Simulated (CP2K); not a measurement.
# H2S (hydrogen sulfide) at PM3

What is the energy change on altering one bond length of H2S (hydrogen sulfide) at PM3? 

Program for the calculation: CP2K 2026.2.

5 further runs of the same task are left out: 4 that didn't finish, 1 set aside as unsound or not needed.

**Experimental background.**

From NIST CCCBDB, for the gas: dipole moment 0.97 D.

The runs below are set against these values where they give the same quantity.

## Step 1: The structure to begin with

The species is H2S (3 atoms), meant as a singlet with charge 0. SMILES: `S`. The shape is that of a PBE0-D4/def2-TZVP optimisation.

Bond lengths: S1–H2 1.341 Å, S1–H3 1.341 Å. Angles: H2–S1–H3 92.3°.

## Step 2: The energy at PM3

molecule.inp

```
&GLOBAL
  PROJECT_NAME molecule
  RUN_TYPE ENERGY
  PRINT_LEVEL MEDIUM
&END GLOBAL

&FORCE_EVAL
  METHOD Quickstep
  &DFT
    ! Quickstep
    &QS
      METHOD PM3
      EPS_DEFAULT 1.0E-10
      &SE
        &COULOMB
          CUTOFF [angstrom] 50
          RC_RANGE [angstrom] 0
        &END COULOMB
        &EXCHANGE
          CUTOFF [angstrom] 50
          RC_RANGE [angstrom] 0
        &END EXCHANGE
      &END SE
    &END QS
    &POISSON
      PERIODIC NONE
      POISSON_SOLVER ANALYTIC
    &END POISSON
    ! self-consistent field
    &SCF
      SCF_GUESS ATOMIC
      EPS_SCF 1.0E-06
      MAX_SCF 100
      ADDED_MOS 4
      &DIAGONALIZATION
        ALGORITHM STANDARD
      &END DIAGONALIZATION
      &MIXING
        METHOD DIRECT_P_MIXING
        ALPHA 0.4
      &END MIXING
    &END SCF
    ! extra output
    &PRINT
      &MOMENTS
        PERIODIC F
        REFERENCE COM
        MAX_MOMENT 1
      &END MOMENTS
      &MO ON
        ENERGIES T
        OCCUPATION_NUMBERS T
        NDIGITS 6
        &EACH
          QS_SCF 0
        &END EACH
        ADD_LAST NUMERIC
      &END MO
      &HIRSHFELD OFF
      &END HIRSHFELD
    &END PRINT
  &END DFT
  ! structure
  &SUBSYS
    ! vacuum box
    &CELL
      ABC 13.1 13.7 12.7
      PERIODIC NONE
    &END CELL
    &COORD
      S      0.495500    -0.280600     0.243900
      H      0.097900     0.997700     0.162400
      H     -0.593400    -0.717100    -0.406300
    &END COORD
    &TOPOLOGY
      &CENTER_COORDINATES
      &END CENTER_COORDINATES
    &END TOPOLOGY
  &END SUBSYS
&END FORCE_EVAL
```

On the command line:

```sh
$ OMP_NUM_THREADS=1 cp2k.psmp molecule.inp > molecule.out
```

Standard output:

```text
CP2K| version string:                                       CP2K version 2026.2
[...]
 GLOBAL| Method name                                                        CP2K
[...]
 GLOBAL| Run type                                                         ENERGY
[...]
 *** WARNING in qs_environment.F:2210 :: More added MOs requested than     ***
 *** available. The full set of unoccupied MOs will be used. Use           ***
 *** 'ADDED_MOS -1' to always use all available MOs and to get rid of this ***
[...]
                             - Atoms:                                          3
[...]
                             - Spherical basis functions:                      6
[...]
 Number of electrons:                                                          8
[...]
     1 P_Mix/Diag. 0.40E+00    0.0     0.91052685        -6.7576199622 -6.76E+00
[...]
    12 DIIS/Diag.  0.19E-08    0.0     5.1324E-09        -7.9750007191 -1.20E-09
  *** SCF run converged in    12 steps ***
  Core-core repulsion energy [eV]:                            104.53172523398015
  Core Hamiltonian energy [eV]:                              -320.44631126794206
  Two-electron integral energy [eV]:                           -2.19243958034003
  Electronic energy [eV]:                                    -321.54253105811205
  Total energy [eV]:                                         -217.01080582413192
  Atomic reference energy [eV]:                               216.99847055350835
  Heat of formation [kcal/mol]:                                -0.28445812077156
[...]
 SE_DIPOLE| Moment [Debye]          1.46291047      -0.82845541       0.72008700
 SE_DIPOLE| Derivative [a.u.]       0.00000000       0.00000000       0.00000000
 ENERGY| Total FORCE_EVAL ( QS ) energy [hartree]             -7.975000719114307
[...]
```

It took 0.26 s on 1 thread of Arm Neoverse V1, shared host.

## Step 3: The distorted shape, same level

mol.inp

```
&GLOBAL
   PROJECT_NAME mol
   RUN_TYPE ENERGY
   PRINT_LEVEL MEDIUM
&END GLOBAL
&FORCE_EVAL
   METHOD QS
   &DFT
      &QS
         METHOD PM3
         EPS_DEFAULT 1.0E-10
         &SE
            &COULOMB
               CUTOFF [angstrom] 50
               RC_RANGE [angstrom] 0
            &END COULOMB
            &EXCHANGE
               CUTOFF [angstrom] 50
               RC_RANGE [angstrom] 0
            &END EXCHANGE
         &END SE
      &END QS
      &POISSON
         PERIODIC NONE
         POISSON_SOLVER ANALYTIC
      &END POISSON
      &SCF
         SCF_GUESS ATOMIC
         EPS_SCF 1.0E-06
         MAX_SCF 100
         ADDED_MOS 4
         &DIAGONALIZATION
            ALGORITHM STANDARD
         &END DIAGONALIZATION
         &MIXING
            METHOD DIRECT_P_MIXING
            ALPHA 0.4
         &END MIXING
      &END SCF
      &PRINT
         &MOMENTS
            PERIODIC F
            REFERENCE COM
            MAX_MOMENT 1
         &END MOMENTS
         &MO ON
            ENERGIES T
            OCCUPATION_NUMBERS T
            NDIGITS 6
            &EACH
               QS_SCF 0
            &END EACH
            ADD_LAST NUMERIC
         &END MO
         &HIRSHFELD OFF
         &END HIRSHFELD
      &END PRINT
   &END DFT
   &SUBSYS
      &CELL
         ABC 13.4 13.8 12.8
         PERIODIC NONE
      &END CELL
      &COORD
         S      0.822132    -0.149665     0.438938
         H      0.424532     1.128635     0.357438
         H     -0.593400    -0.717100    -0.406300
      &END COORD
      &TOPOLOGY
         &CENTER_COORDINATES
         &END CENTER_COORDINATES
      &END TOPOLOGY
   &END SUBSYS
&END FORCE_EVAL
```

On the command line:

```sh
$ OMP_NUM_THREADS=1 cp2k.psmp -i mol.inp -o mol.out
```

Standard output:

```text
CP2K| version string:                                       CP2K version 2026.2
[...]
 GLOBAL| Method name                                                        CP2K
[...]
 GLOBAL| Run type                                                         ENERGY
[...]
 *** WARNING in qs_environment.F:2210 :: More added MOs requested than     ***
 *** available. The full set of unoccupied MOs will be used. Use           ***
 *** 'ADDED_MOS -1' to always use all available MOs and to get rid of this ***
[...]
                             - Atoms:                                          3
[...]
                             - Spherical basis functions:                      6
[...]
 Number of electrons:                                                          8
[...]
     1 P_Mix/Diag. 0.40E+00    0.0     0.91019743        -6.8218783232 -6.82E+00
[...]
    13 DIIS/Diag.  0.32E-06    0.0     0.00000084        -7.9373231796 -7.23E-11
  *** SCF run converged in    13 steps ***
  Core-core repulsion energy [eV]:                             95.43118470037093
  Core Hamiltonian energy [eV]:                              -321.02568286573046
  Two-electron integral energy [eV]:                           19.21790066095030
  Electronic energy [eV]:                                    -311.41673253525533
  Total energy [eV]:                                         -215.98554783488436
  Atomic reference energy [eV]:                               216.99847055350835
  Heat of formation [kcal/mol]:                                23.35855465353976
[...]
 SE_DIPOLE| Moment [Debye]          1.72190132      -0.75043854       0.87193701
 SE_DIPOLE| Derivative [a.u.]       0.00000000       0.00000000       0.00000000
 ENERGY| Total FORCE_EVAL ( QS ) energy [hartree]             -7.937323179645820
[...]
```

It took 0.26 s on 1 thread of Arm Neoverse V1, shared host.

## Step 4: Results

Level: PM3.

| quantity | value |
| --- | --- |
| first shape: total energy | -7.97500 Eh |
| first shape: dipole moment | 1.83 D |
| first shape: HOMO energy | -9.65 eV |
| first shape: LUMO energy | 0.50 eV |
| first shape: HOMO–LUMO gap | 10.14 eV |
| first shape: heat of formation | -0.3 kcal/mol |
| distorted shape: total energy | -7.93732 Eh |
| distorted shape: dipole moment | 2.07 D |
| distorted shape: HOMO energy | -9.61 eV |
| distorted shape: LUMO energy | -0.39 eV |
| distorted shape: HOMO–LUMO gap | 9.23 eV |
| distorted shape: heat of formation | 23.4 kcal/mol |
| energy change with the S1–H3 bond stretched from 1.341 to 1.744 Å | 1.025 eV |

In words: With the S1–H3 bond stretched from 1.341 to 1.744 Å the energy rises by 1.03 eV (99 kJ/mol). The first shape isn't relaxed at this level, so the change isn't measured from a minimum. The measured dipole moment is 0.97 D (NIST CCCBDB); the computed value is 0.86 D (89 %) too high.
